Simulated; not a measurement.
# C₃H₅NO: one molecule under many settings, part 2 of 2

Gaussian basis; the settings change from run to run. The steps go on from the part before.

## Step 7: B2GP-PLYP/def2-mTZVP

Options: charge -1, multiplicity 2, atoms shaken by 0.08 Å, high accuracy.

Contents of in.yaml:

```yaml
crystal:
  periodic: [false, false, false]
  atoms:
    - {symbol: N, position_ang: [-1.334489, 0.107803, -1.075826]}
    - {symbol: C, position_ang: [-0.239447, -0.070352, 0.055696]}
    - {symbol: C, position_ang: [0.418460, -1.213834, 0.287911]}
    - {symbol: O, position_ang: [1.430682, -0.409887, 1.045582]}
    - {symbol: C, position_ang: [0.887567, 0.704192, 0.439314]}
    - {symbol: H, position_ang: [-1.658976, 0.917305, -0.759438]}
    - {symbol: H, position_ang: [-1.649110, -0.696008, -1.256574]}
    - {symbol: H, position_ang: [0.342615, -2.191129, 0.412669]}
    - {symbol: H, position_ang: [0.337057, 1.303386, 1.196488]}
    - {symbol: H, position_ang: [1.553713, 1.048161, -0.194448]}
basis:
  gaussian: {orbitals: def2-mTZVP}
total_charge: -1
magnetization: {spin_polarized: true, initial_magnetization: 1}
hamiltonian: {xc: {name: B2GP-PLYP}}
accuracy: high
output: {forces: true}
```

Command:

```sh
$ dft run in.yaml --threads 2 --pin off --events-out ev --progress --plain --max-ram 4352MiB
```

Output (excerpt; [...] marks lines left out):

```text
Functional definition: B2GP-PLYP
  name "B2GP-PLYP"
  cite "Karton, Tarnopolsky, Lamère, Schatz & Martin, J. Phys. Chem. A 112, 12868 (2008) doi:10.1021/jp801805p"
  cite "Becke, Phys. Rev. A 38, 3098 (1988) doi:10.1103/PhysRevA.38.3098"
  cite "Lee, Yang & Parr, Phys. Rev. B 37, 785 (1988) doi:10.1103/PhysRevB.37.785"
[...]
2406 factors; integrals over basis functions are off by at most 4.2e-9 eV
[...]
mean field -6706.56877970 eV, -246.4618567785 hartree, gradient 6.8e-8 eV, S^2 0.760410; 2 other end points of the search recorded, 0 dependent functions left out
5 core orbitals not correlated: weight in the atoms' cores, before any rotation towards them, 1.000 or more for the frozen orbitals, at most 0.000 for the correlated occupied ones
reference -6706.56879996 eV, -246.4618575229 hartree; 15, 14 occupied and 95, 96 virtual orbitals, 2406 factors
[...]
Atom 0 at    -1.334489     0.107803    -1.075826 Å, force     9.604408     4.782987     1.348514 eV/Å
Atom 1 at    -0.239447    -0.070352     0.055696 Å, force    -6.558615    -0.854116    -3.738035 eV/Å
Atom 2 at     0.418460    -1.213834     0.287911 Å, force     2.695988     2.254606    -0.383541 eV/Å
Atom 3 at     1.430682    -0.409887     1.045582 Å, force     1.970399    -2.911342     1.410939 eV/Å
Atom 4 at     0.887567     0.704192     0.439314 Å, force    -3.895225     0.875147     4.514807 eV/Å
Atom 5 at    -1.658976     0.917305    -0.759438 Å, force    -3.783740     3.042286     0.976806 eV/Å
Atom 6 at    -1.649110    -0.696008    -1.256574 Å, force    -4.473756    -7.204942    -1.461074 eV/Å
Atom 7 at     0.342615    -2.191129     0.412669 Å, force    -0.633566    -4.073355     1.116224 eV/Å
Atom 8 at     0.337057     1.303386     1.196488 Å, force     1.987898     1.346131    -0.153980 eV/Å
Atom 9 at     1.553713     1.048161    -0.194448 Å, force     3.086210     2.742597    -3.630662 eV/Å
Dipole moment:    -0.156973     0.157585     0.037757 e Å
```

Run time: 16 s. Hardware: 2 threads of AMD EPYC 9R45, shared host; peak memory 0.93 GiB.

Largest force 10.814 eV/Å, ⟨S²⟩ 0.760.

## Step 8: revPBE/def2-mTZVPP

Options: unrestricted orbitals, coordinates scaled by 1.12, relativity set to none, the search for lower states set to off.

Contents of in.yaml:

```yaml
crystal:
  periodic: [false, false, false]
  atoms:
    - {symbol: N, position_ang: [-1.380093, 0.207822, -1.180105]}
    - {symbol: C, position_ang: [-0.240940, -0.114543, -0.179931]}
    - {symbol: C, position_ang: [0.445121, -1.294066, 0.432942]}
    - {symbol: O, position_ang: [1.607601, -0.515542, 1.140556]}
    - {symbol: C, position_ang: [0.964219, 0.838053, 0.506249]}
    - {symbol: H, position_ang: [-2.065444, 1.039071, -0.832376]}
    - {symbol: H, position_ang: [-1.990631, -0.700389, -1.464370]}
    - {symbol: H, position_ang: [0.372314, -2.501413, 0.474927]}
    - {symbol: H, position_ang: [0.640905, 1.623833, 1.387270]}
    - {symbol: H, position_ang: [1.740244, 1.359831, -0.281914]}
basis:
  gaussian: {orbitals: def2-mTZVPP}
magnetization: {spin_polarized: true, initial_magnetization: 0}
hamiltonian: {xc: {name: revPBE}, pseudopotentials: {relativity: none}}
scf: {lower_state_search: off}
```

Launched as before.

Output (excerpt; [...] marks lines left out):

```text
Functional definition: revPBE
  name "revPBE"
  cite "Zhang & Yang, Phys. Rev. Lett. 80, 890 (1998) doi:10.1103/PhysRevLett.80.890"
  cite "Perdew, Burke & Ernzerhof, Phys. Rev. Lett. 77, 3865 (1996) doi:10.1103/PhysRevLett.77.3865"
[...]
1147 factors; their error is unknown
[...]
mean field -6725.15781962 eV, -247.1449913953 hartree, gradient 2.3e-6 eV, S^2 0.000000; 0 other end points of the search recorded, 0 dependent functions left out
reference -6725.15785777 eV, -247.1449927973 hartree; 19, 19 occupied and 111, 111 virtual orbitals, 1147 factors
Total energy: -6725.15785777 eV, -247.1449927973 hartree
Checks for a lower state left out: stability, starts, cluster_reference, orbital_swaps, neighbouring_geometries, increment
```

Wall time 0.65 s (2 threads of AMD EPYC 9R45, shared host).

⟨S²⟩ 0.000.

## Step 9: B3LYP/def2-mTZVP

Set apart from the defaults: charge -1, multiplicity 2, D3(BJ) with three-body dispersion.

Contents of in.yaml:

```yaml
crystal:
  periodic: [false, false, false]
  atoms:
    - {symbol: N, position_ang: [-1.232226, 0.185556, -1.053665]}
    - {symbol: C, position_ang: [-0.215125, -0.102271, -0.160652]}
    - {symbol: C, position_ang: [0.397429, -1.155416, 0.386556]}
    - {symbol: O, position_ang: [1.435358, -0.460306, 1.018353]}
    - {symbol: C, position_ang: [0.860910, 0.748262, 0.452008]}
    - {symbol: H, position_ang: [-1.844147, 0.927742, -0.743193]}
    - {symbol: H, position_ang: [-1.777349, -0.625348, -1.307474]}
    - {symbol: H, position_ang: [0.332423, -2.233404, 0.424042]}
    - {symbol: H, position_ang: [0.572237, 1.449851, 1.238634]}
    - {symbol: H, position_ang: [1.553789, 1.214135, -0.251709]}
basis:
  gaussian: {orbitals: def2-mTZVP}
total_charge: -1
magnetization: {spin_polarized: true, initial_magnetization: 1}
hamiltonian: {xc: {name: B3LYP}, dispersion: d3bjatm}
output: {forces: true}
```

Same command.

Output (excerpt; [...] marks lines left out):

```text
Functional definition: B3LYP
  name "B3LYP"
  cite "Stephens, Devlin, Chabalowski & Frisch, J. Phys. Chem. 98, 11623 (1994) doi:10.1021/j100096a001"
  cite "Becke, Phys. Rev. A 38, 3098 (1988) doi:10.1103/PhysRevA.38.3098"
  cite "Lee, Yang & Parr, Phys. Rev. B 37, 785 (1988) doi:10.1103/PhysRevB.37.785"
  cite "Vosko, Wilk & Nusair, Can. J. Phys. 58, 1200 (1980) doi:10.1139/p80-159"
[...]
1073 factors; integrals over basis functions are off by at most 1.0e-3 eV
[...]
mean field -6727.22393042 eV, -247.2209195668 hartree, gradient 1.3e-5 eV, S^2 0.750656; 6 other end points of the search recorded, 0 dependent functions left out
[...]
reference -6727.22418858 eV, -247.2209290538 hartree; 20, 19 occupied and 95, 96 virtual orbitals, 1073 factors
Total energy: -6727.51863682 eV, -247.2317498272 hartree
Atom 0 at    -1.232226     0.185556    -1.053665 Å, force     1.650989     0.154885    -0.268623 eV/Å
Atom 1 at    -0.215125    -0.102271    -0.160652 Å, force    -0.467430     0.003433    -0.629940 eV/Å
Atom 2 at     0.397429    -1.155416     0.386556 Å, force    -0.656479    -0.855586    -0.278702 eV/Å
Atom 3 at     1.435358    -0.460306     1.018353 Å, force     1.657934    -0.330556     1.106197 eV/Å
Atom 4 at     0.860910     0.748262     0.452008 Å, force    -0.169020     0.693365    -0.128182 eV/Å
Atom 5 at    -1.844147     0.927742    -0.743193 Å, force    -0.885818     1.192106     0.508739 eV/Å
Atom 6 at    -1.777349    -0.625348    -1.307474 Å, force    -0.802694    -1.147161    -0.176063 eV/Å
Atom 7 at     0.332423    -2.233404     0.424042 Å, force    -0.064888     0.015819    -0.050598 eV/Å
Atom 8 at     0.572237     1.449851     1.238634 Å, force    -0.212070     0.185977    -0.062810 eV/Å
Atom 9 at     1.553789     1.214135    -0.251709 Å, force    -0.050523     0.087718    -0.020019 eV/Å
Dipole moment:     0.904734    -0.171155     0.436305 e Å
```

Run time: 3.1 s. Hardware: 2 threads of AMD EPYC 9R45, shared host.

Largest force 2.020 eV/Å, ⟨S²⟩ 0.751.

## Step 10: wB97/x2c-TZVPPall

This run has coordinates scaled by 1.12, high accuracy.

Contents of in.yaml:

```yaml
crystal:
  periodic: [false, false, false]
  atoms:
    - {symbol: N, position_ang: [-1.380093, 0.207822, -1.180105]}
    - {symbol: C, position_ang: [-0.240940, -0.114543, -0.179931]}
    - {symbol: C, position_ang: [0.445121, -1.294066, 0.432942]}
    - {symbol: O, position_ang: [1.607601, -0.515542, 1.140556]}
    - {symbol: C, position_ang: [0.964219, 0.838053, 0.506249]}
    - {symbol: H, position_ang: [-2.065444, 1.039071, -0.832376]}
    - {symbol: H, position_ang: [-1.990631, -0.700389, -1.464370]}
    - {symbol: H, position_ang: [0.372314, -2.501413, 0.474927]}
    - {symbol: H, position_ang: [0.640905, 1.623833, 1.387270]}
    - {symbol: H, position_ang: [1.740244, 1.359831, -0.281914]}
basis:
  gaussian: {orbitals: x2c-TZVPPall}
hamiltonian: {xc: {name: wB97}}
accuracy: high
output: {forces: true}
```

Same command.

Output (excerpt; [...] marks lines left out):

```text
Functional definition: wB97
  name "wB97"
  cite "Chai & Head-Gordon, J. Chem. Phys. 128, 084106 (2008) doi:10.1063/1.2834918"
  cite "Becke, J. Chem. Phys. 107, 8554 (1997) doi:10.1063/1.475007"
[...]
  # The coefficients of nought are those of the uniform gas.
[...]
      + integral(e_c_pw_opposite_spin*poly(b97_u_opposite, 1, cos1, cos2, cos3, cos4))
4069 factors; integrals over basis functions are off by at most 4.1e-8 eV
713 factors; integrals over basis functions are off by at most 2.2e-9 eV
[...]
mean field -6728.73360491 eV, -247.2763990811 hartree, gradient 8.0e-8 eV, S^2 0.000000; 0 other end points of the search recorded, 0 dependent functions left out
[...]
reference -6728.73360385 eV, -247.2763990420 hartree; 19, 19 occupied and 206, 206 virtual orbitals, 4069 factors
Total energy: -6728.73360385 eV, -247.2763990420 hartree
Relativity: scalar
Atom 0 at    -1.380093     0.207822    -1.180105 Å, force    -0.796761    -0.903410     2.190916 eV/Å
Atom 1 at    -0.240940    -0.114543    -0.179931 Å, force     2.552475    -2.526488     1.949660 eV/Å
Atom 2 at     0.445121    -1.294066     0.432942 Å, force    -0.686479     4.057104    -1.061727 eV/Å
Atom 3 at     1.607601    -0.515542     1.140556 Å, force    -4.411837     0.944868    -3.248023 eV/Å
Atom 4 at     0.964219     0.838053     0.506249 Å, force    -0.197607    -1.109262    -0.116260 eV/Å
Atom 5 at    -2.065444     1.039071    -0.832376 Å, force     2.368218    -3.047181    -0.795942 eV/Å
Atom 6 at    -1.990631    -0.700389    -1.464370 Å, force     2.122526     3.031212     1.352696 eV/Å
Atom 7 at     0.372314    -2.501413     0.474927 Å, force     0.259806     3.408705    -0.092067 eV/Å
Atom 8 at     0.640905     1.623833     1.387270 Å, force     0.833214    -2.280972    -2.294452 eV/Å
Atom 9 at     1.740244     1.359831    -0.281914 Å, force    -2.043554    -1.574576     2.115200 eV/Å
Dipole moment:    -0.557603     0.126262    -0.165619 e Å
```

Run time: 17 s. Hardware: 2 threads of AMD EPYC 9R45, shared host; peak memory 1.7 GiB.

Largest force 5.559 eV/Å, dipole 2.86 D.

## Step 11: The runs in one table

```csv
level,charge,multiplicity,geometry,functions,energy (eV),time
r2SCAN/cc-pVTZ,0,1,relaxed,220,-6725.975,11 s
CAM-B3LYP/def2-SVPD,0,1,"relaxed, point charge",143,-6719.397,1.1 s
r2SCAN0/def2-mTZVPP,0,1,relaxed,130,-6728.208,3.1 s
B97M-V/pcseg-2,0,1,"relaxed, point charge",220,-6730.379,3.1 s
B97M-V/cc-pVTZ,-1,2,shaken,220,-6720.283,8.5 s
B2GP-PLYP/def2-mTZVP,-1,2,shaken,115,-6715.474,16 s
revPBE/def2-mTZVPP,0,1,scaled,130,-6725.158,0.65 s
B3LYP/def2-mTZVP,-1,2,relaxed,115,-6727.519,3.1 s
wB97/x2c-TZVPPall,0,1,scaled,225,-6728.734,17 s
```

## Step 12: Results

What follows sums up all 2 parts.

```
                                         quantity                       value
                                             runs                           9
                                         quickest  revPBE/def2-mTZVPP, 0.65 s
                                          slowest     wB97/x2c-TZVPPall, 17 s
spread of total energies, same state and geometry                      2.2 eV
                  dipole, same state and geometry              2.54 to 2.64 D
```

Run time spans a factor of 26, from revPBE/def2-mTZVPP to wB97/x2c-TZVPPall. The jobs differ in tasks and options as well as level. At the PBE0-D4/def2-TZVP geometry and in the same state, runs without warnings or point charges leave forces up to 0.63 eV/Å (r2SCAN0/def2-mTZVPP), against 5.6 eV/Å where the atoms were moved.
